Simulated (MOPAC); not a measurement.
Input file for MOPAC: PM7 on CH2O2 (SMILES O=CO).

```
PM7 1SCF PRECISE CHARGE=0 THREADS=1
CH2O2

O      0.35661439 1    -1.18325554 1     3.27233677 1
C     -0.13780018 1    -0.20797640 1     3.76701086 1
O     -0.59115139 1     0.85925500 1     3.10075834 1
H     -0.28359508 1    -0.06428767 1     4.84603775 1
H     -0.45205556 1     0.71099671 1     2.14236349 1
```

Program output:

```
*******************************************************************************
 **                                                                           **
 **                              MOPAC v23.2.5                                **
 **                                                                           **
 *******************************************************************************
 ** MOPAC's Digital Object Identifier: https://doi.org/10.5281/zenodo.6511958 **
 **                                                                           **
 ** Please cite the open-source release paper for use of this MOPAC version:  **
 ** J. E. Moussa and J. J. P. Stewart (2026)                                  **
 ** MOPAC: An open-source semiempirical molecular orbital program             **
 ** J. Open Source Softw., 11(119), 8025, https://doi.org/10.21105/joss.08025 **
 *******************************************************************************

                              PM7 CALCULATION RESULTS

 *******************************************************************************
 *  PM7        - The PM7 Hamiltonian to be used
 *
 *
 *
 *                 CHARGE ON SYSTEM = 0
 *
 *
 *
 *  PRECISE    - TIGHTER CRITERIA TO BE USED
 *  1SCF       - DO 1 SCF AND THEN STOP
 *  THREADS=1  - MULTI-THREADING NOT USED
 *  T=         - A TIME OF 172800.0 SECONDS REQUESTED
 *  DUMP=N     - RESTART FILE WRITTEN EVERY 7200.0 SECONDS REQUESTED
 *******************************************************************************
PM7 1SCF PRECISE CHARGE=0 THREADS=1
 CH2O2

   ATOM   CHEMICAL          X               Y               Z
  NUMBER   SYMBOL      (ANGSTROMS)     (ANGSTROMS)     (ANGSTROMS)

     1       O          0.35661439  *  -1.18325554  *   3.27233677  *
     2       C         -0.13780018  *  -0.20797640  *   3.76701086  *
     3       O         -0.59115139  *   0.85925500  *   3.10075834  *
     4       H         -0.28359508  *  -0.06428767  *   4.84603775  *
     5       H         -0.45205556  *   0.71099671  *   2.14236349  *



          CARTESIAN COORDINATES

    NO.       ATOM           X           Y           Z

     1         O          0.3566     -1.1833      3.2723
     2         C         -0.1378     -0.2080      3.7670
     3         O         -0.5912      0.8593      3.1008
     4         H         -0.2836     -0.0643      4.8460
     5         H         -0.4521      0.7110      2.1424

 General Reference for PM7:
 "Optimization of Parameters for Semiempirical Methods VI: More Modifications to the
 NDDO Approximations and Re-optimization of Parameters", J. J. P. Stewart, J. Mol. Mod., 1:32, 19 (2013)
 https://link.springer.com/article/10.1007/s00894-012-1667-x

           Empirical Formula: C H2 O2  =     5 atoms



      MOLECULAR POINT GROUP   :   Cs


      RHF CALCULATION, NO. OF DOUBLY OCCUPIED LEVELS = 9


 -------------------------------------------------------------------------------
 PM7 1SCF PRECISE CHARGE=0 THREADS=1
 CH2O2



     1SCF WAS SPECIFIED, SO BFGS WAS NOT USED
     SCF FIELD WAS ACHIEVED


                              PM7 CALCULATION
                                                       MOPAC v23.2.5 Linux




          FINAL HEAT OF FORMATION =        -87.94023 KCAL/MOL =    -367.94191 KJ/MOL


          COSMO AREA              =         71.27 SQUARE ANGSTROMS
          COSMO VOLUME            =         52.41 CUBIC ANGSTROMS

          IONIZATION POTENTIAL    =         11.468520 EV
          HOMO LUMO ENERGIES (EV) =        -11.469  0.587
          NO. OF FILLED LEVELS    =          9
          MOLECULAR WEIGHT        =         46.0256         POINT GROUP:  Cs

          MOLECULAR DIMENSIONS (Angstroms)

            Atom       Atom       Distance
            H     5    H     4     2.81768
            O     3    O     1     2.11802
            H     4    O     1     0.00007


          SCF CALCULATIONS        =          1





   ATOM   CHEMICAL          X               Y               Z
  NUMBER   SYMBOL      (ANGSTROMS)     (ANGSTROMS)     (ANGSTROMS)

     1       O          0.35661439  *  -1.18325554  *   3.27233677  *
     2       C         -0.13780018  *  -0.20797640  *   3.76701086  *
     3       O         -0.59115139  *   0.85925500  *   3.10075834  *
     4       H         -0.28359508  *  -0.06428767  *   4.84603775  *
     5       H         -0.45205556  *   0.71099671  *   2.14236349  *

                             CARTESIAN COORDINATES

   1    O        0.356614390    -1.183255540     3.272336770
   2    C       -0.137800180    -0.207976400     3.767010860
   3    O       -0.591151390     0.859255000     3.100758340
   4    H       -0.283595080    -0.064287670     4.846037750
   5    H       -0.452055560     0.710996710     2.142363490


           Empirical Formula: C H2 O2  =     5 atoms



      MOLECULAR POINT GROUP   :   Cs


                  EIGENVALUES
 -31.99770 -30.68909 -23.28980 -17.73897 -17.32317 -15.71524 -14.04646 -12.48597
 -11.46852   0.58705   2.09901   4.00555   4.43848   5.18726


              NET ATOMIC CHARGES AND DIPOLE CONTRIBUTIONS

  ATOM NO.   TYPE          CHARGE      No. of ELECS.   s-Pop       p-Pop
    1          O          -0.496548        6.4965     1.87544     4.62110
    2          C           0.520709        3.4793     1.14337     2.33592
    3          O          -0.520375        6.5204     1.84048     4.67989
    4          H           0.151133        0.8489     0.84887
    5          H           0.345081        0.6549     0.65492
 DIPOLE           X         Y         Z       TOTAL
 POINT-CHG.    -0.673     1.286     0.936     1.727
 HYBRID         0.061    -0.041    -0.567     0.572
 SUM           -0.612     1.245     0.368     1.435


          ATOMIC ORBITAL ELECTRON POPULATIONS

     Atom    s        px        py        pz
    1  O   1.87544   1.44985   1.38327   1.78799
    2  C   1.14337   0.68284   0.73401   0.91907
    3  O   1.84048   1.78234   1.51874   1.37882
    4  H   0.84887
    5  H   0.65492

 **********************
 *                    *
 * JOB ENDED NORMALLY *
 *                    *
 **********************




 == MOPAC DONE ==
```

The run finished.

Cost: about 0.020 core-seconds (a rough figure).
